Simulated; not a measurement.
# H2O (singlet): one geometry, many settings at distance O1–H2 = 1.745 Å

Aim: run H2O (singlet) at one geometry under a spread of methods and options, and see what each costs and gives.

Program: an electronic-structure code, Gaussian basis. Level of theory: the settings change from run to run. These are calculated values, not measurements.

21 further runs of the same task are left out: 12 that didn't finish, 9 set aside as unsound or not needed.

### 1 The geometry

The geometry derives from a PBE0/def2-TZVP stationary point (not a proven minimum). One bond is set to the value named and the two fragments are kept rigid.

3 atoms, charge 0, spin multiplicity 1.

Atoms are counted from 1 here; the program's logs count them from 0.

Bond lengths: O1–H3 0.960 Å.

As a file:

```
O     0.0000   -0.0921    0.0349
H     0.0000    0.9695   -1.3501
H     0.0000    0.4917    0.7964
```

### 2 CCSDT on UHF/6-31G*

File in.yaml:

```yaml
crystal:
  periodic: [false, false, false]
  atoms:
    - {symbol: O, position_ang: [0.000000, -0.092053, 0.034879]}
    - {symbol: H, position_ang: [0.000000, 0.969515, -1.350076]}
    - {symbol: H, position_ang: [0.000000, 0.491675, 0.796429]}
basis:
  gaussian: {orbitals: "6-31G*", fitting: {mean_field: def2-universal-jkfit}}
magnetization: {spin_polarized: true, initial_magnetization: 0}
hamiltonian: {pseudopotentials: {relativity: scalar}}
correlation: {method: ccsdt, electrons: outside_noble_gas}
accuracy: high
```

Run with:

```sh
dft run in.yaml --threads 1 --pin off --events-out ev --progress --plain --max-ram 2393MiB
```

Standard output (excerpt; [...] marks lines left out):

```text
Functional definition: HF
  name "HF"
  cite "Fock, Z. Phys. 61, 126 (1930) doi:10.1007/BF01340294"
  parent pbe
[...]
113 factors; integrals over basis functions are off by at most 1.6e-1 eV
[...]
mean field -2066.33965087 eV, -75.9365815542 hartree, gradient 2.8e-8 eV, S^2 0.790649; 13 other end points of the search recorded, 0 dependent functions left out
determinant -2066.33965087 eV, -75.9365815542 hartree, with singles and doubles -2071.26750482 eV, -76.1176768466 hartree
determinant -2065.52134247 eV, -75.9065092750 hartree, with singles and doubles -2069.77197051 eV, -76.0627169745 hartree
determinant -2064.84520986 eV, -75.8816618602 hartree, with singles and doubles -2071.40722577 eV, -76.1228114968 hartree
1 core orbitals not correlated: weight in the atoms' cores, before any rotation towards them, 1.000 or more for the frozen orbitals, at most 0.000 for the correlated occupied ones
reference -2066.33965087 eV, -75.9365815542 hartree; 4, 4 occupied and 14, 14 virtual orbitals, 113 factors
second order -4.06039002 eV of doubles, -0.00000000 eV of singles
cycle   1  -4.32630262 eV  change   -2.7e-1 eV  update   6.0e-2
[...]
cycle  33  -5.26706824 eV  change   6.7e-10 eV  update  8.9e-11
Total energy: -2071.60671911 eV, -76.1301427420 hartree
Relativity: scalar
```

Run time: 1.6 s. Hardware: 1 thread of Arm Neoverse V2, shared host.

From the report: ⟨S²⟩ of the determinant 0.791 (pure singlet: 0.00); correlation -5.2671 eV; T1 0.120; largest double amplitude 0.44. The determinant is far from a pure spin state, so its energy mixes those of several spin states (harmless only where they are near-degenerate, as at dissociation).

### 3 BCCD(T) on RHF/cc-pVTZ

File in.yaml:

```yaml
crystal:
  periodic: [false, false, false]
  atoms:
    - {symbol: O, position_ang: [0.000000, -0.092053, 0.034879]}
    - {symbol: H, position_ang: [0.000000, 0.969515, -1.350076]}
    - {symbol: H, position_ang: [0.000000, 0.491675, 0.796429]}
basis:
  gaussian: {orbitals: cc-pVTZ}
magnetization: {spin_polarized: false}
correlation: {method: bccd_t, electrons: outside_noble_gas}
scf: {lower_state_search: light}
```

The command is unchanged.

Standard output (excerpt; [...] marks lines left out):

```text
Functional definition: HF
  name "HF"
  cite "Fock, Z. Phys. 61, 126 (1930) doi:10.1007/BF01340294"
  parent pbe
[...]
333 factors; integrals over basis functions are off by at most 1.3e-3 eV
[...]
mean field -2064.62978747 eV, -75.8737452332 hartree, gradient 6.2e-6 eV, S^2 0.000000; 1 other end points of the search recorded, 0 dependent functions left out; unrestricted orbitals would lower it
unrestricted determinant -2066.07475376 eV, -75.9268467651 hartree, S^2 0.7891
1 core orbitals not correlated: weight in the atoms' cores, before any rotation towards them, 1.000 or more for the frozen orbitals, at most 0.000 for the correlated occupied ones
reference -2064.62978747 eV, -75.8737452332 hartree; 4, 4 occupied and 53, 53 virtual orbitals, 333 factors
second order -7.93693650 eV of doubles, -0.00000000 eV of singles
cycle   1  -7.78390019 eV  change    1.5e-1 eV  update   8.3e-2
[...]
cycle  11  -8.24201543 eV  change   -9.8e-6 eV  update   6.2e-6
perturbative correction -0.38707007 eV, -0.0142245625 hartree
Total energy: -2073.25887296 eV, -76.1908582760 hartree
```

It took 0.75 s on 1 thread of Arm Neoverse V2, shared host.

From the report: correlation -8.6291 eV; largest double amplitude 0.25.

### 4 BCCD(T) on RHF/aug-cc-pVDZ

Edit in.yaml of step 3 so:

```diff
@@ -7,5 +7,5 @@
 basis:
-  gaussian: {orbitals: cc-pVTZ}
+  gaussian: {orbitals: aug-cc-pVDZ, point_charges: [{charge: -0.50, position_ang: [3.363, -0.074, 0.697]}]}
 magnetization: {spin_polarized: false}
-correlation: {method: bccd_t, electrons: outside_noble_gas}
-scf: {lower_state_search: light}
+correlation: {method: bccd_t, electrons: all}
+output: {forces: true}
```

The command is unchanged.

Standard output (excerpt; [...] marks lines left out):

```text
Functional definition: HF
  name "HF"
  cite "Fock, Z. Phys. 61, 126 (1930) doi:10.1007/BF01340294"
  parent pbe
[...]
386 factors; integrals over basis functions are off by at most 1.1e-3 eV
[...]
mean field -2064.16408682 eV, -75.8566310501 hartree, gradient 1.5e-6 eV, S^2 0.000000; 0 other end points of the search recorded, 0 dependent functions left out; unrestricted orbitals would lower it
unrestricted determinant -2065.61671461 eV, -75.9100141366 hartree, S^2 0.7927
reference -2064.16408682 eV, -75.8566310501 hartree; 5, 5 occupied and 36, 36 virtual orbitals, 386 factors
second order -6.96319681 eV of doubles, -0.00000000 eV of singles
cycle   1  -6.87683753 eV  change    8.6e-2 eV  update   9.6e-2
[...]
cycle  15  -7.32425413 eV  change   -3.3e-6 eV  update   2.2e-6
perturbative correction -0.31821653 eV, -0.0116942417 hartree
[...]
Total energy: -2071.80655748 eV, -76.1374866665 hartree
Atom 0 at     0.000000    -0.092053     0.034879 Å, force    -0.273519     0.868774    -3.498310 eV/Å
Atom 1 at     0.000000     0.969515    -1.350076 Å, force     0.025549    -1.950530     3.147241 eV/Å
Atom 2 at     0.000000     0.491675     0.796429 Å, force     0.205294     1.037829     0.306699 eV/Å
Dipole moment:     0.058782     0.314454     0.064496 e Å
```

It took 1.4 s on 1 thread of Arm Neoverse V2, shared host.

From the report: correlation -7.6425 eV; largest double amplitude 0.19.

### 5 NEVPT4(SD)(4,5)/cc-pVDZ

File in.yaml:

```yaml
crystal:
  periodic: [false, false, false]
  atoms:
    - {symbol: O, position_ang: [0.000000, -0.092053, 0.034879]}
    - {symbol: H, position_ang: [0.000000, 0.969515, -1.350076]}
    - {symbol: H, position_ang: [0.000000, 0.491675, 0.796429]}
basis:
  gaussian: {orbitals: cc-pVDZ}
correlation: {method: fic_nevpt4_sd, electrons: all, active_space: {window: {electrons: 4, orbitals: 5}, states: [{multiplicity: 1, weights: [1, 1, 1]}], root: 2}}
scf: {lower_state_search: off}
```

Same command.

Standard output (excerpt; [...] marks lines left out):

```text
Functional definition: HF
  name "HF"
  cite "Fock, Z. Phys. 61, 126 (1930) doi:10.1007/BF01340294"
  parent pbe
[...]
376 factors; integrals over basis functions are off by at most 2.3e-7 eV
[...]
mean field -2063.87804286 eV, -75.8461191284 hartree, gradient 1.1e-6 eV, S^2 0.000000; 0 other end points of the search recorded, 0 dependent functions left out
reference -2063.87804286 eV, -75.8461191284 hartree; 5, 5 occupied and 19, 19 virtual orbitals, 376 factors
state -2066.05067299 eV, -75.9259618130 hartree
state -2064.56677952 eV, -75.8714297338 hartree
state -2058.45438820 eV, -75.6468034959 hartree
state -2066.05067299 eV, -75.9259618130 hartree; corrected -2070.86764454 eV, -76.1029822525 hartree
state -2064.56677952 eV, -75.8714297338 hartree; corrected -2069.10458041 eV, -76.0381908406 hartree
state -2058.45438820 eV, -75.6468034959 hartree; corrected -2064.89741480 eV, -75.8835803561 hartree
WARN: the results are in doubt because the series of the state at -2058.45438820 eV, -75.6468034959 hartree diverges, with the sixth order 1.25 times the fourth; more orbitals belong in the active space
Total energy: -2064.89741480 eV, -75.8835803561 hartree
In doubt: the series of the state at -2058.45438820 eV, -75.6468034959 hartree diverges, with the sixth order 1.25 times the fourth; more orbitals belong in the active space
Checks for a lower state left out: stability, starts, cluster_reference, orbital_swaps, neighbouring_geometries, increment
```

Run time: 0.54 s. Hardware: 1 thread of Arm Neoverse V2, shared host.

From the report: 52 determinants; active occupations (of the averaged states) 1.65, 1.65, 0.67, 0.01, 0.01. Mind the lines of doubt at the end of the log.

### 6 NEVPT2(4,7)/def2-SVP

File in.yaml:

```yaml
crystal:
  periodic: [false, false, false]
  atoms:
    - {symbol: O, position_ang: [0.000000, -0.092053, 0.034879]}
    - {symbol: H, position_ang: [0.000000, 0.969515, -1.350076]}
    - {symbol: H, position_ang: [0.000000, 0.491675, 0.796429]}
basis:
  gaussian: {orbitals: def2-SVP}
correlation: {method: sc_nevpt2, electrons: valence, active_space: {window: {electrons: 4, orbitals: 7}}}
scf: {lower_state_search: light}
output: {forces: true}
```

Same command.

Standard output (excerpt; [...] marks lines left out):

```text
Functional definition: HF
  name "HF"
  cite "Fock, Z. Phys. 61, 126 (1930) doi:10.1007/BF01340294"
  parent pbe
[...]
235 factors; integrals over basis functions are off by at most 7.7e-4 eV
[...]
mean field -2062.01541434 eV, -75.7776687929 hartree, gradient 1.2e-6 eV, S^2 0.000000; 0 other end points of the search recorded, 0 dependent functions left out; unrestricted orbitals would lower it
reference -2062.01541434 eV, -75.7776687929 hartree; 5, 5 occupied and 19, 19 virtual orbitals, 235 factors
state -2065.40391128 eV, -75.9021937585 hartree
state -2065.40391128 eV, -75.9021937585 hartree; corrected -2068.76689421 eV, -76.0257811018 hartree
[...]
Total energy: -2068.76689421 eV, -76.0257811018 hartree
Atom 0 at     0.000000    -0.092053     0.034879 Å, force    -0.000000     0.685156    -3.254526 eV/Å
Atom 1 at     0.000000     0.969515    -1.350076 Å, force     0.000000    -1.779180     2.924573 eV/Å
Atom 2 at     0.000000     0.491675     0.796429 Å, force     0.000000     1.094024     0.329953 eV/Å
Dipole moment:    -0.000000     0.338941     0.103750 e Å
```

Wall time 1.1 s (1 thread of Arm Neoverse V2, shared host).

From the report: 441 determinants; active occupations 1.97, 1.74, 0.26, 0.02, 0.00, 0.00, 0.00.

### 7 HF/def2-SVP

File in.yaml:

```yaml
crystal:
  periodic: [false, false, false]
  atoms:
    - {symbol: O, position_ang: [0.000000, -0.092053, 0.034879]}
    - {symbol: H, position_ang: [0.000000, 0.969515, -1.350076]}
    - {symbol: H, position_ang: [0.000000, 0.491675, 0.796429]}
basis:
  gaussian: {orbitals: def2-SVP}
magnetization: {spin_polarized: false}
hamiltonian: {xc: hf}
accuracy: high
output: {orbitals: {seedname: orbitals}}
```

The command is unchanged.

Standard output:

```text
Functional definition: HF
  name "HF"
  cite "Fock, Z. Phys. 61, 126 (1930) doi:10.1007/BF01340294"
  parent pbe
  exchange = exact_x
  correlation = 0
429 factors; integrals over basis functions are off by at most 3.3e-9 eV
mean field evaluation 1: about -2057.9885 eV, gradient 3.8e1 eV
mean field evaluation 2: about -2057.9888 eV, gradient 3.8e1 eV
mean field evaluation 4: about -2061.9424 eV, gradient 4.0e0 eV
mean field evaluation 8: about -2062.0152 eV, gradient 2.0e-1 eV
mean field -2062.01542999 eV, -75.7776693679 hartree, gradient 1.3e-8 eV, S^2 0.000000; 0 other end points of the search recorded, 0 dependent functions left out
reference -2062.01542999 eV, -75.7776693679 hartree; 5, 5 occupied and 19, 19 virtual orbitals, 429 factors
Total energy: -2062.01542999 eV, -75.7776693679 hartree
```

It took 0.09 s on 1 thread of Arm Neoverse V2, shared host.

### 8 MRCISD+Q(relaxed)(2,3)/6-31G

File in.yaml:

```yaml
crystal:
  periodic: [false, false, false]
  atoms:
    - {symbol: O, position_ang: [0.000000, -0.092053, 0.034879]}
    - {symbol: H, position_ang: [0.000000, 0.969515, -1.350076]}
    - {symbol: H, position_ang: [0.000000, 0.491675, 0.796429]}
basis:
  gaussian: {orbitals: 6-31G}
correlation: {method: fic_mrcisd_q_relaxed, electrons: outside_noble_gas, active_space: {window: {electrons: 2, orbitals: 3}}}
```

The command is unchanged.

Standard output (excerpt; [...] marks lines left out):

```text
Functional definition: HF
  name "HF"
  cite "Fock, Z. Phys. 61, 126 (1930) doi:10.1007/BF01340294"
  parent pbe
[...]
140 factors; integrals over basis functions are off by at most 3.0e-4 eV
[...]
mean field -2063.05661473 eV, -75.8159322012 hartree, gradient 2.0e-6 eV, S^2 0.000000; 0 other end points of the search recorded, 0 dependent functions left out; unrestricted orbitals would lower it
reference -2063.05661473 eV, -75.8159322012 hartree; 5, 5 occupied and 8, 8 virtual orbitals, 140 factors
state -2065.31237334 eV, -75.8988298014 hartree
contracted CI cycle   1: correlation 0.00000000 eV, 0.0000000000 hartree, residual 1.59e1 eV
contracted CI cycle   2: correlation -2.66233217 eV, -0.0978389027 hartree, residual 2.75e0 eV
contracted CI cycle   3: correlation -2.76858729 eV, -0.1017437062 hartree, residual 1.33e0 eV
contracted CI cycle   4: correlation -2.79396724 eV, -0.1026764024 hartree, residual 3.51e-1 eV
contracted CI cycle   5: correlation -2.79589518 eV, -0.1027472528 hartree, residual 1.03e-1 eV
contracted CI cycle   6: correlation -2.79608907 eV, -0.1027543780 hartree, residual 4.04e-2 eV
contracted CI cycle   7: correlation -2.79612271 eV, -0.1027556143 hartree, residual 2.18e-2 eV
contracted CI cycle   8: correlation -2.79613312 eV, -0.1027559968 hartree, residual 9.87e-3 eV
contracted CI cycle   9: correlation -2.79613507 eV, -0.1027560686 hartree, residual 4.27e-3 eV
contracted CI cycle  10: correlation -2.79613537 eV, -0.1027560796 hartree, residual 1.46e-3 eV
contracted CI cycle  11: correlation -2.79613541 eV, -0.1027560809 hartree, residual 6.73e-4 eV
state -2065.31237334 eV, -75.8988298014 hartree; corrected -2068.20688500 eV, -76.0052011428 hartree
Total energy: -2068.20688500 eV, -76.0052011428 hartree
```

It took 0.24 s on 1 thread of Arm Neoverse V2, shared host.

From the report: 9 determinants; active occupations 1.71, 0.29, 0.00.

### 9 CASCI(6,7)/6-31G

File in.yaml:

```yaml
crystal:
  periodic: [false, false, false]
  atoms:
    - {symbol: O, position_ang: [0.000000, -0.092053, 0.034879]}
    - {symbol: H, position_ang: [0.000000, 0.969515, -1.350076]}
    - {symbol: H, position_ang: [0.000000, 0.491675, 0.796429]}
basis:
  gaussian: {orbitals: 6-31G, fitting: {mean_field: def2-universal-jkfit}, point_charges: [{charge: -1.00, position_ang: [3.493, 0.139, -0.176]}]}
correlation: {active_space: {window: {electrons: 6, orbitals: 7}, fixed_orbitals: true}}
accuracy: high
```

Same command.

Standard output:

```text
Functional definition: HF
  name "HF"
  cite "Fock, Z. Phys. 61, 126 (1930) doi:10.1007/BF01340294"
  parent pbe
  exchange = exact_x
  correlation = 0
113 factors; integrals over basis functions are off by at most 1.6e-1 eV
mean field evaluation 1: about -2058.9847 eV, gradient 3.7e1 eV
mean field evaluation 2: about -2060.1183 eV, gradient 3.9e1 eV
mean field evaluation 4: about -2062.8742 eV, gradient 1.3e0 eV
mean field -2062.87974159 eV, -75.8094322331 hartree, gradient 1.3e-8 eV, S^2 0.000000; 0 other end points of the search recorded, 0 dependent functions left out
reference -2062.87974159 eV, -75.8094322331 hartree; 5, 5 occupied and 8, 8 virtual orbitals, 113 factors
state -2065.25824935 eV, -75.8968407814 hartree
Total energy: -2065.25824935 eV, -75.8968407814 hartree
```

Run time: 0.15 s. Hardware: 1 thread of Arm Neoverse V2, shared host.

From the report: 1,225 determinants; active occupations 2.00, 1.99, 1.74, 0.26, 0.01, 0.00, 0.00.

### 10 MP2 on UHF/cc-pVDZ

File in.yaml:

```yaml
crystal:
  periodic: [false, false, false]
  atoms:
    - {symbol: O, position_ang: [0.000000, -0.092053, 0.034879]}
    - {symbol: H, position_ang: [0.000000, 0.969515, -1.350076]}
    - {symbol: H, position_ang: [0.000000, 0.491675, 0.796429]}
basis:
  gaussian: {orbitals: cc-pVDZ}
magnetization: {spin_polarized: true, initial_magnetization: 0}
hamiltonian: {pseudopotentials: {relativity: scalar}}
correlation: {method: mp2, electrons: outside_noble_gas}
```

Launched as before.

Standard output (excerpt; [...] marks lines left out):

```text
Functional definition: HF
  name "HF"
  cite "Fock, Z. Phys. 61, 126 (1930) doi:10.1007/BF01340294"
  parent pbe
[...]
217 factors; integrals over basis functions are off by at most 1.5e-3 eV
[...]
mean field -2066.68976336 eV, -75.9494479507 hartree, gradient 1.7e-6 eV, S^2 0.790327; 13 other end points of the search recorded, 0 dependent functions left out
1 core orbitals not correlated: weight in the atoms' cores, before any rotation towards them, 1.000 or more for the frozen orbitals, at most 0.000 for the correlated occupied ones
reference -2066.68976336 eV, -75.9494479507 hartree; 4, 4 occupied and 19, 19 virtual orbitals, 217 factors
second order -4.36551806 eV of doubles, -0.00000000 eV of singles
Total energy: -2071.05528141 eV, -76.1098777802 hartree
Relativity: scalar
```

It took 0.18 s on 1 thread of Arm Neoverse V2, shared host.

From the report: ⟨S²⟩ of the determinant 0.790 (pure singlet: 0.00). The determinant is far from a pure spin state, so its energy mixes those of several spin states (harmless only where they are near-degenerate, as at dissociation).

### 11 The runs in one table

 † marks a result that the program doubts.

```csv
level,correlated,functions,energy (eV),time
CCSDT on UHF/6-31G* (relativity set),outside noble gas,19,-2071.6067,1.6 s
BCCD(T) on RHF/cc-pVTZ,outside noble gas,58,-2073.2589,0.75 s
BCCD(T) on RHF/aug-cc-pVDZ (beside a point charge),all,41,-2071.8066,1.4 s
"NEVPT4(SD)(4,5)/cc-pVDZ (excited root 2 of an average) †",all,24,-2064.8974,0.54 s
"NEVPT2(4,7)/def2-SVP",valence,24,-2068.7669,1.1 s
HF/def2-SVP,,24,-2062.0154,0.09 s
"MRCISD+Q(relaxed)(2,3)/6-31G",outside noble gas,13,-2068.2069,0.24 s
"CASCI(6,7)/6-31G (beside a point charge)",,13,-2065.2582,0.15 s
MP2 on UHF/cc-pVDZ (relativity set),outside noble gas,24,-2071.0553,0.18 s
```

### 12 Results

| quantity | value |
| --- | --- |
| runs | 9 |
| quickest | HF/def2-SVP, 0.09 s |
| slowest | CCSDT on UHF/6-31G* (relativity set), 1.6 s |

Total energies in different bases, with other cores or another treatment of relativity can't be set against each other. CCSDT on UHF/6-31G* (relativity set) took 17 times as long as HF/def2-SVP; the jobs differ in more than the method.
